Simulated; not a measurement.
# BH3O (triplet): correlated methods under varied settings at distance B1–H4 along a hydrogen transfer = 1.383 Å

Aim: run BH3O (triplet) at one geometry under a spread of methods and options, and see what each costs and gives.

The runs use an electronic-structure code, Gaussian basis; the settings change from run to run.

17 further runs of the same task are left out: 9 for a known fault of the program, 2 for a mislabelled method, 5 that didn't finish, 1 set aside as unsound or not needed.

## Step 1: The geometry

The geometry derives from fragments relaxed apart (PBE0/def2-TZVP) and kept rigid, so it is no stationary point. A hydrogen atom is moved between rigid fragments.

5 atoms, charge 0, spin multiplicity 3.

Atoms are counted from 1 here; the program's logs count them from 0.

Bond lengths: B1–H2 1.193 Å, B1–H3 1.193 Å, B1–H4 1.383 Å, H4–O5 1.133 Å. Angles: H2–B1–H3 120.0°, H2–B1–H4 120.0°, H3–B1–H4 120.0°, B1–H4–O5 180.0°.

Geometry (Å):

```xyz
5
BH3O
B    -1.35568    0.00000    0.00000
H    -1.95241    1.03357    0.00000
H    -1.95241   -1.03357    0.00000
H     0.02732    0.00000    0.00000
O     1.16032    0.00000    0.00000
```

## Step 2: NEVPT2(12,8)/STO-3G

Contents of in.yaml:

```yaml
crystal:
  periodic: [false, false, false]
  atoms:
    - {symbol: B, position_ang: [-1.355676, 0.000000, 0.000000]}
    - {symbol: H, position_ang: [-1.952409, 1.033571, 0.000000]}
    - {symbol: H, position_ang: [-1.952409, -1.033571, 0.000000]}
    - {symbol: H, position_ang: [0.027324, 0.000000, 0.000000]}
    - {symbol: O, position_ang: [1.160324, 0.000000, 0.000000]}
basis:
  gaussian: {orbitals: STO-3G, fitting: {mean_field: def2-universal-jkfit}}
magnetization: {spin_polarized: false, initial_magnetization: 2}
correlation: {method: sc_nevpt2, electrons: outside_noble_gas, active_space: {window: {electrons: 12, orbitals: 8}}}
output: {forces: true}
```

On the command line:

```bash
$ dft run in.yaml --threads 1 --pin off --events-out ev --progress --plain --max-ram 2393MiB
```

The log of the run:

```text
Functional definition: HF
  name "HF"
  cite "Fock, Z. Phys. 61, 126 (1930) doi:10.1007/BF01340294"
  parent pbe
  exchange = exact_x
  correlation = 0
206 factors; integrals over basis functions are off by at most 5.1e-3 eV
mean field evaluation 1: about -2712.7499 eV, gradient 1.5e1 eV
mean field evaluation 2: about -2714.6904 eV, gradient 6.2e0 eV
mean field evaluation 4: about -2715.0130 eV, gradient 1.0e0 eV
mean field evaluation 8: about -2715.0514 eV, gradient 1.7e-6 eV
mean field evaluation 16: about -2715.0283 eV, gradient 2.8e-6 eV
mean field evaluation 32: about -2712.2692 eV, gradient 1.4e0 eV
mean field evaluation 64: about -2714.6943 eV, gradient 4.6e0 eV
mean field -2715.05138990 eV, -99.7762982509 hartree, gradient 1.7e-6 eV, S^2 2.000000; 12 other end points of the search recorded, 0 dependent functions left out
reference -2715.05138990 eV, -99.7762982509 hartree; 9, 7 occupied and 4, 6 virtual orbitals, 206 factors
state -2716.00227917 eV, -99.8112427872 hartree
state -2716.00227917 eV, -99.8112427872 hartree; corrected -2716.61093121 eV, -99.8336103368 hartree
the calculation of the forces begins
Total energy: -2716.61093121 eV, -99.8336103368 hartree
Atom 0 at    -1.355676     0.000000     0.000000 Å, force    -0.868410     0.000000     0.000000 eV/Å
Atom 1 at    -1.952409     1.033571     0.000000 Å, force     0.391787    -0.579902    -0.000000 eV/Å
Atom 2 at    -1.952409    -1.033571     0.000000 Å, force     0.391787     0.579902     0.000000 eV/Å
Atom 3 at     0.027324     0.000000     0.000000 Å, force    -4.401163    -0.000000     0.000000 eV/Å
Atom 4 at     1.160324     0.000000     0.000000 Å, force     4.486000    -0.000000     0.000000 eV/Å
Dipole moment:    -0.084148    -0.000000    -0.000000 e Å
```

It took 0.87 s on 1 thread of Arm Neoverse V2, shared host.

From the report: 240 determinants; active occupations 2.00, 2.00, 2.00, 2.00, 1.97, 1.00, 1.00, 0.03.

## Step 3: BCCD(T) on ROHF/STO-3G

Changes to in.yaml since step 2:

```diff
@@ -9,5 +9,4 @@
 basis:
-  gaussian: {orbitals: STO-3G, fitting: {mean_field: def2-universal-jkfit}}
+  gaussian: {orbitals: STO-3G}
 magnetization: {spin_polarized: false, initial_magnetization: 2}
-correlation: {method: sc_nevpt2, electrons: outside_noble_gas, active_space: {window: {electrons: 12, orbitals: 8}}}
-output: {forces: true}
+correlation: {method: bccd_t, electrons: valence}
```

Same command.

The log of the run, shortened:

```text
Functional definition: HF
  name "HF"
  cite "Fock, Z. Phys. 61, 126 (1930) doi:10.1007/BF01340294"
  parent pbe
[...]
170 factors; integrals over basis functions are off by at most 4.0e-5 eV
[...]
mean field -2715.04586191 eV, -99.7760951008 hartree, gradient 1.0e-6 eV, S^2 2.000000; 14 other end points of the search recorded, 0 dependent functions left out
[...]
determinant -2715.04586191 eV, -99.7760951008 hartree, with singles and doubles -2717.07164935 eV, -99.8505414162 hartree
determinant -2715.02271138 eV, -99.7752443346 hartree, with singles and doubles -2717.04088576 eV, -99.8494108752 hartree
determinant -2713.78457670 eV, -99.7297437246 hartree, with singles and doubles -2715.40494502 eV, -99.7892911620 hartree
determinant -2712.07558776 eV, -99.6669395394 hartree, with singles and doubles -2714.63011998 eV, -99.7608168670 hartree
determinant -2712.06871978 eV, -99.6666871457 hartree, with singles and doubles -2714.62232034 eV, -99.7605302352 hartree
determinant -2715.04586191 eV, -99.7760951008 hartree, with singles and doubles -2717.07147546 eV, -99.8505350260 hartree
determinant -2715.02271138 eV, -99.7752443346 hartree, with singles and doubles -2717.04069260 eV, -99.8494037767 hartree
[...]
2 core orbitals not correlated: weight in the atoms' cores, before any rotation towards them, 1.000 or more for the frozen orbitals, at most 0.000 for the correlated occupied ones
reference -2715.04586191 eV, -99.7760951008 hartree; 7, 5 occupied and 4, 6 virtual orbitals, 170 factors
second order -1.22887141 eV of doubles, -0.15117148 eV of singles
cycle   1  -2.02992478 eV  change   -4.3e-3 eV  update   5.0e-3
[...]
cycle   8  -2.02512812 eV  change   -4.4e-6 eV  update   1.2e-5
perturbative correction -0.01316293 eV, -0.0004837287 hartree
Total energy: -2717.08415295 eV, -99.8510009153 hartree
```

It took 0.54 s on 1 thread of Arm Neoverse V2, shared host.

From the report: correlation -2.0383 eV; largest double amplitude 0.09.

## Step 4: BCCD on UHF/def2-SVP

Changes to in.yaml since step 3:

```diff
@@ -9,4 +9,4 @@
 basis:
-  gaussian: {orbitals: STO-3G}
-magnetization: {spin_polarized: false, initial_magnetization: 2}
-correlation: {method: bccd_t, electrons: valence}
+  gaussian: {orbitals: def2-SVP}
+magnetization: {spin_polarized: true, initial_magnetization: 2}
+correlation: {method: bccd, electrons: all, diis_vectors: 12}
```

The command is unchanged.

The log of the run, shortened:

```text
Functional definition: HF
  name "HF"
  cite "Fock, Z. Phys. 61, 126 (1930) doi:10.1007/BF01340294"
  parent pbe
[...]
427 factors; integrals over basis functions are off by at most 1.3e-3 eV
[...]
mean field -2749.22461331 eV, -101.0321410476 hartree, gradient 2.6e-6 eV, S^2 2.032592; 14 other end points of the search recorded, 0 dependent functions left out
determinant -2749.22461331 eV, -101.0321410476 hartree, with singles and doubles -2756.39185521 eV, -101.2955323296 hartree
determinant -2749.20692797 eV, -101.0314911233 hartree, with singles and doubles -2756.37184694 eV, -101.2947970391 hartree
determinant -2746.84214666 eV, -100.9445870133 hartree, with singles and doubles -2753.59600482 eV, -101.1927867228 hartree
determinant -2746.54689482 eV, -100.9337367081 hartree, with singles and doubles -2754.14643309 eV, -101.2130145887 hartree
determinant -2746.52993163 eV, -100.9331133224 hartree, with singles and doubles -2754.12666162 eV, -101.2122880005 hartree
determinant -2749.22461331 eV, -101.0321410476 hartree, with singles and doubles -2756.39277218 eV, -101.2955660273 hartree
determinant -2749.20692797 eV, -101.0314911233 hartree, with singles and doubles -2756.37237883 eV, -101.2948165858 hartree
reference -2749.22461331 eV, -101.0321410476 hartree; 9, 7 occupied and 34, 36 virtual orbitals, 427 factors
second order -6.17825438 eV of doubles, -0.00000000 eV of singles
cycle   1  -7.15550782 eV  change    1.3e-2 eV  update   4.5e-3
[...]
cycle   8  -7.15551813 eV  change    5.9e-6 eV  update   1.0e-5
Total energy: -2756.38013144 eV, -101.2951014888 hartree
```

Wall time 6.5 s (1 thread of Arm Neoverse V2, shared host).

From the report: ⟨S²⟩ of the determinant 2.033 (pure triplet: 2.00); correlation -7.1555 eV; largest double amplitude 0.04.

## Step 5: CCSD on ROHF/cc-pVDZ

Changes to in.yaml since step 4:

```diff
@@ -9,4 +9,4 @@
 basis:
-  gaussian: {orbitals: def2-SVP}
-magnetization: {spin_polarized: true, initial_magnetization: 2}
-correlation: {method: bccd, electrons: all, diis_vectors: 12}
+  gaussian: {orbitals: cc-pVDZ}
+magnetization: {spin_polarized: false, initial_magnetization: 2}
+correlation: {method: ccsd, electrons: valence, diis_vectors: 2}
```

Same command.

The log of the run, shortened:

```text
Functional definition: HF
  name "HF"
  cite "Fock, Z. Phys. 61, 126 (1930) doi:10.1007/BF01340294"
  parent pbe
[...]
388 factors; integrals over basis functions are off by at most 1.2e-3 eV
[...]
mean field -2751.32987786 eV, -101.1095080931 hartree, gradient 2.3e-6 eV, S^2 2.000000; 13 other end points of the search recorded, 0 dependent functions left out
[...]
determinant -2751.32987786 eV, -101.1095080931 hartree, with singles and doubles -2758.82618597 eV, -101.3849923350 hartree
determinant -2751.30916718 eV, -101.1087469897 hartree, with singles and doubles -2758.80151231 eV, -101.3840855945 hartree
determinant -2749.23685147 eV, -101.0325907920 hartree, with singles and doubles -2756.10827778 eV, -101.2851110513 hartree
determinant -2748.77818250 eV, -101.0157350181 hartree, with singles and doubles -2756.60903686 eV, -101.3035136081 hartree
determinant -2748.76369101 eV, -101.0152024655 hartree, with singles and doubles -2756.59080137 eV, -101.3028434661 hartree
determinant -2751.32987786 eV, -101.1095080931 hartree, with singles and doubles -2758.82662889 eV, -101.3850086118 hartree
determinant -2751.30916718 eV, -101.1087469897 hartree, with singles and doubles -2758.80164946 eV, -101.3840906346 hartree
2 core orbitals not correlated: weight in the atoms' cores, before any rotation towards them, 1.000 or more for the frozen orbitals, at most 0.000 for the correlated occupied ones
reference -2751.32987786 eV, -101.1095080931 hartree; 7, 5 occupied and 34, 36 virtual orbitals, 388 factors
second order -6.38008568 eV of doubles, -0.22482646 eV of singles
cycle   1  -7.49674272 eV  change    8.3e-6 eV  update   4.6e-6
Total energy: -2758.82662059 eV, -101.3850083067 hartree
```

Wall time 3.6 s (1 thread of Arm Neoverse V2, shared host).

From the report: correlation -7.4967 eV; T1 0.020; largest double amplitude 0.05.

## Step 6: All runs side by side

Where basis and cores are those of an earlier UCCSDT(Q)/cc-pVDZ run (-2758.9919 eV), and the state is the same kind, the miss against it is given.

```csv
level,correlated,functions,energy (eV),from UCCSDT(Q) (meV),time
"NEVPT2(12,8)/STO-3G",outside noble gas,13,-2716.6109,,0.87 s
BCCD(T) on ROHF/STO-3G,valence,13,-2717.0842,,0.54 s
BCCD on UHF/def2-SVP,all,43,-2756.3801,,6.5 s
CCSD on ROHF/cc-pVDZ,valence,43,-2758.8266,165.3,3.6 s
```

## Step 7: What came out

| quantity | value |
| --- | --- |
| runs | 4 |
| quickest | BCCD(T) on ROHF/STO-3G, 0.54 s |
| slowest | BCCD on UHF/def2-SVP, 6.5 s |

In words: Total energies in different bases, with other cores or another treatment of relativity can't be set against each other. BCCD on UHF/def2-SVP took 12 times as long as BCCD(T) on ROHF/STO-3G; the jobs differ in more than the method.
